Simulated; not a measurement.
**MgSiH (doublet): PBE, BLYP, r2SCAN, B97M-V, PBE0, B3LYP, wB97M-V, B2PLYP over vertical spin and charge gaps, def2-QZVPP**

Aim: run MgSiH (doublet) with these functionals over vertical spin and charge gaps, and hold them against the top wave-function level at the same points.

The runs use an electronic-structure code, Gaussian basis; def2-QZVPP, all electrons in the functionals, frozen cores in the correlation of double hybrids and RPA.

Plan: PBE, BLYP, r2SCAN, B97M-V, PBE0, B3LYP, wB97M-V, B2PLYP, at charge 0, doublet; charge 0, quartet; charge 1, singlet; charge 1, triplet.

2 further runs of the same task are left out: 2 set aside as unsound or not needed.

## Step 1: What is computed

The geometry is a PBE0/def2-TZVP stationary point (not a proven minimum).

3 atoms, charge 0, spin multiplicity 2.

Atoms are counted from 1 here; the program's logs count them from 0.

Bond lengths: Si1–Mg2 2.536 Å, Si1–H3 1.548 Å. Angles: Mg2–Si1–H3 77.2°.

No dispersion term is added; B97M-V, wB97M-V hold VV10 nonlocal correlation. B3LYP takes the VWN-RPA correlation.

The geometry shown and the zero of energy belong to the point charge 0, doublet. The yardstick, UCCSD(T), and other wave-function levels (R restricted, U unrestricted, valence and pair active spaces) come from earlier runs.

## Step 2: PBE, charge 0, doublet

File in.yaml:

```yaml
crystal:
  periodic: [false, false, false]
  atoms:
    - {symbol: Si, position_ang: [0.000000, -0.063331, 1.159273]}
    - {symbol: Mg, position_ang: [0.000000, 0.012806, -1.375338]}
    - {symbol: H, position_ang: [0.000000, 1.455896, 0.861970]}
basis:
  gaussian: {orbitals: "def2-QZVPP.json"}
magnetization: {spin_polarized: true, initial_magnetization: 1}
hamiltonian: {xc: {name: PBE}}
output: {orbitals: {seedname: orbitals}}
```

Command:

```sh
dft run in.yaml --threads 1 --pin off --events-out ev --progress --plain --max-ram 2393MiB
```

Output (excerpt; [...] marks lines left out):

```text
Functional definition: PBE
  name "PBE"
  cite "Perdew, Burke & Ernzerhof, Phys. Rev. Lett. 77, 3865 (1996) doi:10.1103/PhysRevLett.77.3865"
  parent pbe
[...]
791 factors; their error is unknown
[...]
mean field -13329.35550818 eV, -489.8447799640 hartree, gradient 2.7e-5 eV, S^2 0.777164; 6 other end points of the search recorded, 0 dependent functions left out
reference -13329.35554927 eV, -489.8447814740 hartree; 14, 13 occupied and 149, 150 virtual orbitals, 791 factors
Total energy: -13329.35554927 eV, -489.8447814740 hartree
```

Wall time 12 s (1 thread of Arm Neoverse V1, shared host); peak memory 0.29 GiB.

From the report: ⟨S²⟩ of the determinant 0.777 (pure doublet: 0.75).

## Step 3: PBE, charge 0, quartet

Changes to in.yaml since step 2:

```diff
@@ -8,3 +8,3 @@
   gaussian: {orbitals: "def2-QZVPP.json"}
-magnetization: {spin_polarized: true, initial_magnetization: 1}
+magnetization: {spin_polarized: true, initial_magnetization: 3}
 hamiltonian: {xc: {name: PBE}}
```

Same command.

Output (excerpt; [...] marks lines left out):

```text
Functional definition: PBE
  name "PBE"
  cite "Perdew, Burke & Ernzerhof, Phys. Rev. Lett. 77, 3865 (1996) doi:10.1103/PhysRevLett.77.3865"
  parent pbe
[...]
791 factors; their error is unknown
[...]
mean field -13328.06216024 eV, -489.7972503039 hartree, gradient 1.5e-5 eV, S^2 3.756247; 3 other end points of the search recorded, 0 dependent functions left out
reference -13328.06220441 eV, -489.7972519270 hartree; 15, 12 occupied and 148, 151 virtual orbitals, 791 factors
Total energy: -13328.06220441 eV, -489.7972519270 hartree
```

Run time: 9 s. Hardware: 1 thread of Arm Neoverse V1, shared host; peak memory 0.27 GiB.

From the report: ⟨S²⟩ of the determinant 3.756 (pure quartet: 3.75).

From charge 0, doublet: +29.8 kcal/mol.

## Step 4: PBE, charge 1, singlet

Changes to in.yaml since step 3:

```diff
@@ -8,3 +8,4 @@
   gaussian: {orbitals: "def2-QZVPP.json"}
-magnetization: {spin_polarized: true, initial_magnetization: 3}
+total_charge: 1
+magnetization: {spin_polarized: true, initial_magnetization: 0}
 hamiltonian: {xc: {name: PBE}}
```

Launched as before.

Output (excerpt; [...] marks lines left out):

```text
Functional definition: PBE
  name "PBE"
  cite "Perdew, Burke & Ernzerhof, Phys. Rev. Lett. 77, 3865 (1996) doi:10.1103/PhysRevLett.77.3865"
  parent pbe
[...]
791 factors; their error is unknown
[...]
mean field -13322.52823950 eV, -489.5938824678 hartree, gradient 9.1e-6 eV, S^2 0.000000; 6 other end points of the search recorded, 0 dependent functions left out
reference -13322.52828035 eV, -489.5938839689 hartree; 13, 13 occupied and 150, 150 virtual orbitals, 791 factors
Total energy: -13322.52828035 eV, -489.5938839689 hartree
```

It took 12 s on 1 thread of Arm Neoverse V1, shared host; peak memory 0.29 GiB.

From the report: ⟨S²⟩ of the determinant 0.000 (pure singlet: 0.00).

From charge 0, doublet: +157.4 kcal/mol.

## Step 5: PBE, charge 1, triplet

Changes to in.yaml since step 4:

```diff
@@ -9,3 +9,3 @@
 total_charge: 1
-magnetization: {spin_polarized: true, initial_magnetization: 0}
+magnetization: {spin_polarized: true, initial_magnetization: 2}
 hamiltonian: {xc: {name: PBE}}
```

Same command.

Output (excerpt; [...] marks lines left out):

```text
Functional definition: PBE
  name "PBE"
  cite "Perdew, Burke & Ernzerhof, Phys. Rev. Lett. 77, 3865 (1996) doi:10.1103/PhysRevLett.77.3865"
  parent pbe
[...]
791 factors; their error is unknown
[...]
mean field -13321.44805431 eV, -489.5541863941 hartree, gradient 1.1e-5 eV, S^2 2.009834; 8 other end points of the search recorded, 0 dependent functions left out
reference -13321.44810005 eV, -489.5541880748 hartree; 14, 12 occupied and 149, 151 virtual orbitals, 791 factors
Total energy: -13321.44810005 eV, -489.5541880748 hartree
```

Wall time 17 s (1 thread of Arm Neoverse V1, shared host); peak memory 0.31 GiB.

From the report: ⟨S²⟩ of the determinant 2.010 (pure triplet: 2.00).

From charge 0, doublet: +182.4 kcal/mol.

## Step 6: BLYP, charge 0, doublet

Changes to in.yaml since step 5:

```diff
@@ -8,5 +8,3 @@
   gaussian: {orbitals: "def2-QZVPP.json"}
-total_charge: 1
-magnetization: {spin_polarized: true, initial_magnetization: 2}
-hamiltonian: {xc: {name: PBE}}
-output: {orbitals: {seedname: orbitals}}
+magnetization: {spin_polarized: true, initial_magnetization: 1}
+hamiltonian: {xc: {name: BLYP}}
```

Same command.

Output (excerpt; [...] marks lines left out):

```text
Functional definition: BLYP
  name "BLYP"
  cite "Becke, Phys. Rev. A 38, 3098 (1988) doi:10.1103/PhysRevA.38.3098"
  cite "Lee, Yang & Parr, Phys. Rev. B 37, 785 (1988) doi:10.1103/PhysRevB.37.785"
[...]
791 factors; their error is unknown
[...]
mean field -13337.01688943 eV, -490.1263305318 hartree, gradient 3.2e-5 eV, S^2 0.760947; 6 other end points of the search recorded, 0 dependent functions left out
reference -13337.01715669 eV, -490.1263403534 hartree; 14, 13 occupied and 149, 150 virtual orbitals, 791 factors
Total energy: -13337.01715669 eV, -490.1263403534 hartree
```

It took 14 s on 1 thread of Arm Neoverse V1, shared host; peak memory 0.29 GiB.

From the report: ⟨S²⟩ of the determinant 0.761 (pure doublet: 0.75).

## Step 7: BLYP, charge 0, quartet

Changes to in.yaml since step 6:

```diff
@@ -8,3 +8,3 @@
   gaussian: {orbitals: "def2-QZVPP.json"}
-magnetization: {spin_polarized: true, initial_magnetization: 1}
+magnetization: {spin_polarized: true, initial_magnetization: 3}
 hamiltonian: {xc: {name: BLYP}}
```

The command is unchanged.

Output (excerpt; [...] marks lines left out):

```text
Functional definition: BLYP
  name "BLYP"
  cite "Becke, Phys. Rev. A 38, 3098 (1988) doi:10.1103/PhysRevA.38.3098"
  cite "Lee, Yang & Parr, Phys. Rev. B 37, 785 (1988) doi:10.1103/PhysRevB.37.785"
[...]
791 factors; their error is unknown
[...]
mean field -13335.54677191 eV, -490.0723047093 hartree, gradient 4.7e-5 eV, S^2 3.754392; 3 other end points of the search recorded, 0 dependent functions left out
reference -13335.54703698 eV, -490.0723144505 hartree; 15, 12 occupied and 148, 151 virtual orbitals, 791 factors
Total energy: -13335.54703698 eV, -490.0723144505 hartree
```

Run time: 8 s. Hardware: 1 thread of Arm Neoverse V1, shared host.

From the report: ⟨S²⟩ of the determinant 3.754 (pure quartet: 3.75).

From charge 0, doublet: +33.9 kcal/mol.

## Step 8: BLYP, charge 1, singlet

Changes to in.yaml since step 7:

```diff
@@ -8,3 +8,4 @@
   gaussian: {orbitals: "def2-QZVPP.json"}
-magnetization: {spin_polarized: true, initial_magnetization: 3}
+total_charge: 1
+magnetization: {spin_polarized: true, initial_magnetization: 0}
 hamiltonian: {xc: {name: BLYP}}
```

The command is unchanged.

Output (excerpt; [...] marks lines left out):

```text
Functional definition: BLYP
  name "BLYP"
  cite "Becke, Phys. Rev. A 38, 3098 (1988) doi:10.1103/PhysRevA.38.3098"
  cite "Lee, Yang & Parr, Phys. Rev. B 37, 785 (1988) doi:10.1103/PhysRevB.37.785"
[...]
791 factors; their error is unknown
[...]
mean field -13330.41998236 eV, -489.8838986684 hartree, gradient 1.9e-5 eV, S^2 0.000000; 5 other end points of the search recorded, 0 dependent functions left out
reference -13330.42027123 eV, -489.8839092844 hartree; 13, 13 occupied and 150, 150 virtual orbitals, 791 factors
Total energy: -13330.42027123 eV, -489.8839092844 hartree
```

Wall time 16 s (1 thread of Arm Neoverse V1, shared host); peak memory 0.31 GiB.

From the report: ⟨S²⟩ of the determinant 0.000 (pure singlet: 0.00).

From charge 0, doublet: +152.1 kcal/mol.

## Step 9: BLYP, charge 1, triplet

Changes to in.yaml since step 8:

```diff
@@ -9,3 +9,3 @@
 total_charge: 1
-magnetization: {spin_polarized: true, initial_magnetization: 0}
+magnetization: {spin_polarized: true, initial_magnetization: 2}
 hamiltonian: {xc: {name: BLYP}}
```

The command is unchanged.

Output (excerpt; [...] marks lines left out):

```text
Functional definition: BLYP
  name "BLYP"
  cite "Becke, Phys. Rev. A 38, 3098 (1988) doi:10.1103/PhysRevA.38.3098"
  cite "Lee, Yang & Parr, Phys. Rev. B 37, 785 (1988) doi:10.1103/PhysRevB.37.785"
[...]
791 factors; their error is unknown
[...]
mean field -13329.13480197 eV, -489.8366691602 hartree, gradient 7.0e-6 eV, S^2 2.006557; 8 other end points of the search recorded, 0 dependent functions left out
reference -13329.13509059 eV, -489.8366797669 hartree; 14, 12 occupied and 149, 151 virtual orbitals, 791 factors
Total energy: -13329.13509059 eV, -489.8366797669 hartree
```

It took 18 s on 1 thread of Arm Neoverse V1, shared host; peak memory 0.31 GiB.

From the report: ⟨S²⟩ of the determinant 2.007 (pure triplet: 2.00).

From charge 0, doublet: +181.8 kcal/mol.

## Step 10: r2SCAN, charge 0, doublet

Changes to in.yaml since step 9:

```diff
@@ -8,4 +8,3 @@
   gaussian: {orbitals: "def2-QZVPP.json"}
-total_charge: 1
-magnetization: {spin_polarized: true, initial_magnetization: 2}
-hamiltonian: {xc: {name: BLYP}}
+magnetization: {spin_polarized: true, initial_magnetization: 1}
+hamiltonian: {xc: {name: r2SCAN}}
```

Launched as before.

Output (excerpt; [...] marks lines left out):

```text
Functional definition: r2SCAN
  name "r2SCAN"
  cite "Furness, Kaplan, Ning, Perdew & Sun, J. Phys. Chem. Lett. 11, 8208 (2020) doi:10.1021/acs.jpclett.0c02405"
  cite "Furness, Kaplan, Ning, Perdew & Sun, J. Phys. Chem. Lett. 11, 9248 (2020) doi:10.1021/acs.jpclett.0c03077"
  parent r2scan
[...]
791 factors; their error is unknown
[...]
mean field -13335.09687029 eV, -490.0557711300 hartree, gradient 1.7e-5 eV, S^2 0.933957; 8 other end points of the search recorded, 0 dependent functions left out
reference -13335.09689335 eV, -490.0557719774 hartree; 14, 13 occupied and 149, 150 virtual orbitals, 791 factors
Total energy: -13335.09689335 eV, -490.0557719774 hartree
```

Run time: 59 s. Hardware: 1 thread of Arm Neoverse V1, shared host; peak memory 0.36 GiB.

From the report: ⟨S²⟩ of the determinant 0.934 (pure doublet: 0.75).

## Step 11: r2SCAN, charge 0, quartet

Changes to in.yaml since step 10:

```diff
@@ -8,3 +8,3 @@
   gaussian: {orbitals: "def2-QZVPP.json"}
-magnetization: {spin_polarized: true, initial_magnetization: 1}
+magnetization: {spin_polarized: true, initial_magnetization: 3}
 hamiltonian: {xc: {name: r2SCAN}}
```

Same command.

Output (excerpt; [...] marks lines left out):

```text
Functional definition: r2SCAN
  name "r2SCAN"
  cite "Furness, Kaplan, Ning, Perdew & Sun, J. Phys. Chem. Lett. 11, 8208 (2020) doi:10.1021/acs.jpclett.0c02405"
  cite "Furness, Kaplan, Ning, Perdew & Sun, J. Phys. Chem. Lett. 11, 9248 (2020) doi:10.1021/acs.jpclett.0c03077"
  parent r2scan
[...]
791 factors; their error is unknown
[...]
mean field -13334.10391005 eV, -490.0192805140 hartree, gradient 2.6e-5 eV, S^2 3.764385; 2 other end points of the search recorded, 0 dependent functions left out
reference -13334.10393304 eV, -490.0192813588 hartree; 15, 12 occupied and 148, 151 virtual orbitals, 791 factors
Total energy: -13334.10393304 eV, -490.0192813588 hartree
```

It took 16 s on 1 thread of Arm Neoverse V1, shared host; peak memory 0.31 GiB.

From the report: ⟨S²⟩ of the determinant 3.764 (pure quartet: 3.75).

From charge 0, doublet: +22.9 kcal/mol.

## Step 12: r2SCAN, charge 1, singlet

Changes to in.yaml since step 11:

```diff
@@ -8,3 +8,4 @@
   gaussian: {orbitals: "def2-QZVPP.json"}
-magnetization: {spin_polarized: true, initial_magnetization: 3}
+total_charge: 1
+magnetization: {spin_polarized: true, initial_magnetization: 0}
 hamiltonian: {xc: {name: r2SCAN}}
```

The command is unchanged.

Output (excerpt; [...] marks lines left out):

```text
Functional definition: r2SCAN
  name "r2SCAN"
  cite "Furness, Kaplan, Ning, Perdew & Sun, J. Phys. Chem. Lett. 11, 8208 (2020) doi:10.1021/acs.jpclett.0c02405"
  cite "Furness, Kaplan, Ning, Perdew & Sun, J. Phys. Chem. Lett. 11, 9248 (2020) doi:10.1021/acs.jpclett.0c03077"
  parent r2scan
[...]
791 factors; their error is unknown
[...]
mean field -13328.14709795 eV, -489.8003717070 hartree, gradient 2.3e-5 eV, S^2 0.206509; 10 other end points of the search recorded, 0 dependent functions left out
reference -13328.14711498 eV, -489.8003723331 hartree; 13, 13 occupied and 150, 150 virtual orbitals, 791 factors
Total energy: -13328.14711498 eV, -489.8003723331 hartree
```

It took 50 s on 1 thread of Arm Neoverse V1, shared host; peak memory 0.36 GiB.

From the report: ⟨S²⟩ of the determinant 0.207 (pure singlet: 0.00).

From charge 0, doublet: +160.3 kcal/mol.

## Step 13: r2SCAN, charge 1, triplet

Changes to in.yaml since step 12:

```diff
@@ -9,3 +9,3 @@
 total_charge: 1
-magnetization: {spin_polarized: true, initial_magnetization: 0}
+magnetization: {spin_polarized: true, initial_magnetization: 2}
 hamiltonian: {xc: {name: r2SCAN}}
```

Same command.

Output (excerpt; [...] marks lines left out):

```text
Functional definition: r2SCAN
  name "r2SCAN"
  cite "Furness, Kaplan, Ning, Perdew & Sun, J. Phys. Chem. Lett. 11, 8208 (2020) doi:10.1021/acs.jpclett.0c02405"
  cite "Furness, Kaplan, Ning, Perdew & Sun, J. Phys. Chem. Lett. 11, 9248 (2020) doi:10.1021/acs.jpclett.0c03077"
  parent r2scan
[...]
791 factors; their error is unknown
[...]
mean field -13327.37386538 eV, -489.7719559341 hartree, gradient 2.7e-5 eV, S^2 2.035708; 8 other end points of the search recorded, 0 dependent functions left out
reference -13327.37388373 eV, -489.7719566085 hartree; 14, 12 occupied and 149, 151 virtual orbitals, 791 factors
Total energy: -13327.37388373 eV, -489.7719566085 hartree
```

Run time: 37 s. Hardware: 1 thread of Arm Neoverse V1, shared host; peak memory 0.35 GiB.

From the report: ⟨S²⟩ of the determinant 2.036 (pure triplet: 2.00).

From charge 0, doublet: +178.1 kcal/mol.

(Part 1 of 3 ends here.)
